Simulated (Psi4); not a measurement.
# CH2N2 (cyanamide): a chain of runs

We compute a geometry optimisation (PBE/def2-TZVP), then vibrational wavenumbers, then the excited states (TD-PBE/def2-TZVP) of CH2N2 (cyanamide). 

The calculation is run with Psi4 1.11.

**Measured values to compare with.**

From NIST CCCBDB, for the gas: dipole moment 4.32 D.

The results are compared with them further down.

## (1) The structure to begin with

The species is CH2N2 (5 atoms), meant as a singlet with charge 0. SMILES: `N#CN`. All atoms were displaced at random from a relaxed shape. The run starts from this shape.

Bond lengths: N1–C2 1.122 Å, C2–N3 1.343 Å, N3–H4 0.937 Å, N3–H5 0.913 Å. Angles: N1–C2–N3 176.5°, C2–N3–H4 118.4°, C2–N3–H5 114.3°, H4–N3–H5 118.0°.

## (2) A structure relaxation at PBE/def2-TZVP (density fitting) (run 1)

job.in

```
memory 1600 mb

molecule {
  N      0.494892    -1.263371     1.299235
  C      0.198408    -0.536696     0.497241
  N     -0.076721     0.355901    -0.468052
  H     -0.875824     0.260949    -0.947925
  H      0.219516     1.201181    -0.293332
  symmetry c1
}

set {
  reference rks
  geom_maxiter 60
}

result, w = optimize('pbe/def2-TZVP', return_wfn=True)
print_variables()
```

On the command line:

```
$ psi4 -i job.in -o job.out -n 1
```

job.out:

```text
[...]
  Running in c1 symmetry.
[...]
  Nuclear repulsion =   60.972134649296699
[...]
  Multiplicity = 1
[...]
  Nalpha       = 11
  Nbeta        = 11
[...]
    Number of basis functions: 105
[...]
   @DF-RKS iter   1:  -148.26427048265847   -2.90424e-02   9.35790e-03 ADIIS/DIIS
[...]
   @DF-RKS iter   7:  -148.67284787685392   -8.44125e-12   4.43930e-09 DIIS
[...]
    Orbital Energies [Eh]
    ---------------------
    Doubly Occupied:
       1A    -14.050696     2A    -13.971477     3A     -9.942944
       4A     -0.890297     5A     -0.803424     6A     -0.553663
       7A     -0.515439     8A     -0.361164     9A     -0.309438
      10A     -0.297672    11A     -0.243105
[...]
  @DF-RKS Final Energy:  -148.67284787685392
   => Energetics <=
    Nuclear Repulsion Energy =             59.0413796013370984
    One-Electron Energy =                -317.4233715679761190
    Two-Electron Energy =                 129.4612316701670522
    DFT Exchange-Correlation Energy =     -19.7520875803819465
    Empirical Dispersion Energy =           0.0000000000000000
    VV10 Nonlocal Energy =                  0.0000000000000000
    Total Energy =                       -148.6728478768539219
[...]
  -Total Gradient:
     Atom            X                  Y                   Z
    ------   -----------------  -----------------  -----------------
       1       -0.000050660670    -0.000137210999     0.000090313405
       2        0.000140447634     0.000249317911    -0.000125801400
       3       -0.000111172830    -0.000133746225     0.000034167159
       4       -0.000008737310     0.000006083200    -0.000035703514
       5        0.000028555536     0.000017421829     0.000037241683
[...]
```

Standard output:

```text
Optimizer: Optimization complete!
```

Wall time 1.7 min (1 thread of Intel Xeon Platinum 8259CL at 2.50GHz (Skylake/Cascade Lake), shared host); peak memory 0.57 GiB.

Step by step:

```csv
step,energy from the first frame kept (eV),largest force (eV/Å)
0,0.0000,6.2294
1,-0.5599,1.4153
2,-0.5803,0.2262
3,-0.5833,0.1539
4,-0.5841,0.0851
5,-0.5843,0.0372
6,-0.5844,0.0258
7,-0.5844,0.0165
8,-0.5844,0.0252
9,-0.5844,0.0202
10,-0.5844,0.0561
11,-0.5844,0.0385
12,-0.5844,0.0161
```

After the run. Bond lengths: N1–C2 1.169 Å, C2–N3 1.344 Å, N3–H4 1.018 Å, N3–H5 1.018 Å. Angles: N1–C2–N3 176.9°, C2–N3–H4 115.1°, C2–N3–H5 115.0°, H4–N3–H5 113.0°.

## (3) Vibrational wavenumbers at PBE/def2-TZVP (density fitting) (run 2)

ch2n2.xyz

```xyz
5
CH2N2
N      0.457388    -1.292146     1.330483
C      0.204104    -0.511236     0.498593
N     -0.037879     0.354349    -0.500274
H     -0.949424     0.258178    -0.943176
H      0.206699     1.322180    -0.300641
```

ch2n2.py

```python
import psi4

psi4.set_memory(1600000000)
psi4.set_num_threads(1)
psi4.core.set_output_file('run.log', False)

with open('ch2n2.xyz') as f:
    atoms = ''.join(f.readlines()[2:])
molecule = psi4.geometry('0 1\n' + atoms + '')

psi4.set_options({
    't': 600.0,
    'rotational_symmetry_number': 1,
})

result, w = psi4.frequency("pbe/def2-TZVP", return_wfn=True)
print(f'total energy {result:.8f} hartree = {result * 27.211386:.5f} eV')
print('wavenumbers / cm^-1:', w.frequencies().np.round(1))
for k in ('ZPVE', 'ENTHALPY', 'GIBBS FREE ENERGY'):
    print(f'{k}: {psi4.variable(k):.8f} Eh')
for k, v in sorted(psi4.core.scalar_variables().items()):
    print(f'{k:45s} {v:18.10f}')
```

On the command line:

```
$ python ch2n2.py
```

run.log:

```text
[...]
  Running in c1 symmetry.
[...]
  Nuclear repulsion =   59.041389989023486
[...]
  Multiplicity = 1
[...]
  Nalpha       = 11
  Nbeta        = 11
[...]
    Number of basis functions: 105
[...]
   @DF-RKS iter   1:  -148.31570877917287   -1.47336e-01   8.77217e-03 DIIS/ADIIS
[...]
   @DF-RKS iter  11:  -148.67284714744790   -1.09281e-10   5.11973e-09 DIIS
[...]
  @DF-RKS Final Energy:  -148.67284714744790
   => Energetics <=
    Nuclear Repulsion Energy =             59.0464705263016754
    One-Electron Energy =                -317.4323110932305099
    Two-Electron Energy =                 129.4655584963213357
    DFT Exchange-Correlation Energy =     -19.7525650768404120
    Empirical Dispersion Energy =           0.0000000000000000
    VV10 Nonlocal Energy =                  0.0000000000000000
    Total Energy =                       -148.6728471474478965
[...]
  -Total Gradient:
     Atom            X                  Y                   Z
    ------   -----------------  -----------------  -----------------
       1       -0.000034855967    -0.000134848444     0.000108177443
       2        0.000012550828     0.000141983900    -0.000206961974
       3       -0.000430397763     0.000131931281    -0.000090921298
       4        0.000591742519     0.000068967394     0.000338346444
       5       -0.000140606766    -0.000206163819    -0.000148437500
[...]
  ==> Harmonic Vibrational Analysis <==
[...]
  Freq [cm^-1]                 400.0798            482.0865            553.6807
[...]
  IR activ [km/mol]             0.0005             66.9626             163.1535
[...]
  Freq [cm^-1]                1076.7980           1155.3503           1578.5638
[...]
  IR activ [km/mol]             8.5454              0.1064             42.5202
[...]
  Freq [cm^-1]                2274.2070           3456.8873           3544.7960
[...]
```

On the terminal:

```text
Warning: used thermodynamics relations inappropriate for low-frequency modes: ['400.0798' '482.0865' '553.6807']
total energy -148.67284788 hartree = -4045.59425 eV
wavenumbers / cm^-1: [ 400.1  482.1  553.7 1076.8 1155.4 1578.6 2274.2 3456.9 3544.8]
ZPVE: 0.03308457 Eh
ENTHALPY: -148.62814004 Eh
GIBBS FREE ENERGY: -148.69456171 Eh
CURRENT ENERGY                                   -148.6728478770
CURRENT REFERENCE ENERGY                         -148.6728478770
DD SOLVATION ENERGY                                 0.0000000000
DFT FUNCTIONAL TOTAL ENERGY                      -148.6728478770
DFT TOTAL ENERGY                                 -148.6728478770
DFT VV10 ENERGY                                     0.0000000000
DFT XC ENERGY                                     -19.7520878907
ENTHALPY                                         -148.6281400356
ENTHALPY CORRECTION                                 0.0447078414
FINDIF NUMBER                                      25.0000000000
GIBBS FREE ENERGY                                -148.6945617132
GIBBS FREE ENERGY CORRECTION                       -0.0217138362
GRID ELECTRONS ALPHA                               10.9999994742
GRID ELECTRONS BETA                                10.9999994742
GRID ELECTRONS TOTAL                               21.9999989484
NUCLEAR REPULSION ENERGY                           59.0413899890
ONE-ELECTRON ENERGY                              -317.4233894276
PCM POLARIZATION ENERGY                             0.0000000000
PE ENERGY                                           0.0000000000
SCF ITERATION ENERGY                             -148.6728478770
SCF ITERATIONS                                     11.0000000000
SCF TOTAL ENERGY                                 -148.6728478770
THERMAL ENERGY                                   -148.6300401219
THERMAL ENERGY CORRECTION                           0.0428077551
TWO-ELECTRON ENERGY                               129.4612394523
ZERO K ENTHALPY                                  -148.6397633033
ZPVE                                                0.0330845737
```

It took 3.9 min on 1 thread of Intel Xeon Platinum 8259CL at 2.50GHz (Skylake/Cascade Lake), shared host; peak memory 0.56 GiB.

## (4) The excited states at TD-PBE/def2-TZVP (density fitting, save jk yes) (run 3)

calc.dat

```
memory 1600 mb

molecule m {
  0 1
  N      0.457388    -1.292146     1.330483
  C      0.204104    -0.511236     0.498593
  N     -0.037879     0.354349    -0.500274
  H     -0.949424     0.258178    -0.943176
  H      0.206699     1.322180    -0.300641
}

set {
  basis def2-TZVP
  save_jk true
}

from psi4.driver.procrouting.response.scf_response import tdscf_excitations
energy_value, wavefunction = energy('pbe', return_wfn=True)
states = tdscf_excitations(wavefunction, states=4, tda=False)
print_variables()
```

On the command line:

```
$ psi4 -n 1 calc.dat calc.out
```

calc.out:

```text
[...]
  Running in c1 symmetry.
[...]
  Nuclear repulsion =   59.041389989023486
[...]
  Multiplicity = 1
[...]
  Nalpha       = 11
  Nbeta        = 11
[...]
    Number of basis functions: 105
[...]
   @DF-RKS iter   1:  -148.31570877904085   -1.47336e-01   8.77217e-03 DIIS/ADIIS
[...]
   @DF-RKS iter   9:  -148.67284787479372   -1.87773e-08   6.12038e-07 DIIS
[...]
  @DF-RKS Final Energy:  -148.67284787479372
   => Energetics <=
    Nuclear Repulsion Energy =             59.0413899890234859
    One-Electron Energy =                -317.4234972995191129
    Two-Electron Energy =                 129.4613560146608222
    DFT Exchange-Correlation Energy =     -19.7520965789589447
    Empirical Dispersion Energy =           0.0000000000000000
    VV10 Nonlocal Energy =                  0.0000000000000000
    Total Energy =                       -148.6728478747937174
[...]
 Multipole Moments:
 ------------------------------------------------------------------------------------
     Multipole            Electronic (a.u.)      Nuclear  (a.u.)        Total (a.u.)
 ------------------------------------------------------------------------------------
 L = 1.  Multiply by 2.5417464519 to convert [e a0] to [Debye]
 Dipole X            :          0.3690340           -1.0344422           -0.6654082
 Dipole Y            :         -0.9227323            2.2704075            1.3476752
 Dipole Z            :          0.8644528           -1.8959243           -1.0314715
 Magnitude           :                                                    1.8228906
[...]
                                    Excitation Energy         Total Energy        Oscillator Strength             Rotatory Strength
[...]
Excited State    1 (1 A):   0.22052 au   206.62 nm f = 0.0021
[...]
Excited State    2 (1 A):   0.23154 au   196.79 nm f = 0.0010
[...]
```

Wall time 39 s (1 thread of Intel Xeon Platinum 8259CL at 2.50GHz (Skylake/Cascade Lake), shared host); peak memory 0.53 GiB.

The roots found:

```csv
excited state,energy (eV),strength,label
1,6.001,0.0021,A 1
2,6.300,0.0010,A 1
3,7.438,0.0008,A 1
4,7.724,0.0091,A 1
```

## (5) Results

| quantity | value |
| --- | --- |
| run 1, PBE/def2-TZVP: total energy at the end | -148.67285 Eh |
| run 1, PBE/def2-TZVP: dipole moment | 4.63 D |
| run 1, PBE/def2-TZVP: HOMO energy | -6.62 eV |
| run 1, PBE/def2-TZVP: LUMO energy | -0.73 eV |
| run 1, PBE/def2-TZVP: HOMO–LUMO gap | 5.88 eV |
| run 2, PBE/def2-TZVP: lowest harmonic wavenumber | 400 cm⁻¹ |
| run 2, PBE/def2-TZVP: highest harmonic wavenumber | 3545 cm⁻¹ |
| run 2, PBE/def2-TZVP: zero-point energy | 86.9 kJ/mol |
| run 2, PBE/def2-TZVP: ideal-gas entropy at 600 K (symmetry number 1 as used) | 69.5 cal/(mol K) |
| run 3, TD-PBE/def2-TZVP: ground-state or mean-field energy | -148.67285 Eh |
| run 3, TD-PBE/def2-TZVP: dipole moment (PBE Kohn–Sham density) | 4.63 D |
| run 3, TD-PBE/def2-TZVP: HOMO energy (PBE Kohn–Sham orbitals) | -6.62 eV |
| run 3, TD-PBE/def2-TZVP: LUMO energy (PBE Kohn–Sham orbitals) | -0.73 eV |
| run 3, TD-PBE/def2-TZVP: HOMO–LUMO gap (PBE Kohn–Sham orbitals) | 5.88 eV |
| run 3, TD-PBE/def2-TZVP: lowest excitation energy | 6.00 eV |

The optimisation (run 1, PBE/def2-TZVP) took 13 steps and changed the energy by -0.584 eV. All 9 modes (run 2, PBE/def2-TZVP) are real, so the shape is a minimum at this level. At PBE/def2-TZVP: The measured dipole moment is 4.32 D (NIST CCCBDB); the computed value is 0.31 D (7 %) too high. The basis has no diffuse functions, so Rydberg states are missing or pushed up, and the true lowest state may lie lower. Roots above 6.6 eV lie over the negative of the HOMO energy, where those of Rydberg kind are poorly described; valence roots are less touched.
